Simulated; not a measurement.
## Data sheet: Te₂Pt (DFT)

Te2Pt:
```cif
data_PtTe2
_chemical_formula_sum 'Te2 Pt1'
_space_group_name_H-M_alt 'P-3m1'
_space_group_IT_number 164
_space_group_name_Hall '-P 3 2"'
_cell_length_a 4.05305
_cell_length_b 4.05305
_cell_length_c 5.09013
_cell_angle_alpha 90.000
_cell_angle_beta 90.000
_cell_angle_gamma 120.000
loop_
_atom_site_label
_atom_site_type_symbol
_atom_site_symmetry_multiplicity
_atom_site_Wyckoff_symbol
_atom_site_fract_x
_atom_site_fract_y
_atom_site_fract_z
_atom_site_occupancy
Te1 Te 2 d 0.33333 0.66667 0.26713 1
Pt1 Pt 1 a 0.00000 0.00000 0.00000 1
```

Space group P-3m1 (No. 164); conventional cell a = 4.0531 Å, b = 4.0531 Å, c = 5.0901 Å, α = 90.00°, β = 90.00°, γ = 120.00°.

Method: PBE+D3(BJ) (plane waves, PAW). The cell and atoms are relaxed at this level. Other levels are named where they apply.

Cell and energy:

Volume per atom: 24.14 Å³
Density: 10.33 g/cm³
Formation energy from the elements (no fitted shifts): -0.39 eV/atom

Electronic structure:

* **Electronic character**: metallic (no gap)
* **Density of states at the Fermi level**: 0.44 states/eV per atom (mean over ±0.08 eV)
* **Gap with spin–orbit coupling**: none (metallic)

Mechanics:

- Bulk modulus (Birch–Murnaghan fit): 63.9 GPa
- Pressure derivative B′: 8.5

Measured values beside these (the calculation is for a static lattice, so differences also hold thermal and zero-point effects unless the basis says static lattice):

| quantity | measured | PBE+D3(BJ) | basis and source |
|---|---|---|---|
| a (Å) | 4.026 | 4.053 | temperature not stated; as given in arXiv:2312.15371 |
| c (Å) | 5.221 | 5.090 | temperature not stated; as given in arXiv:2312.15371 |

Symmetry was held in the PBE+D3(BJ) relaxation. The run is not spin-polarised. The references are the lowest solids computed at this level, not always the standard phases. Scalar-relativistic: spin–orbit coupling is off unless named, which matters more the heavier the elements.

Potentials: the earlier of the program's two PAW sets.
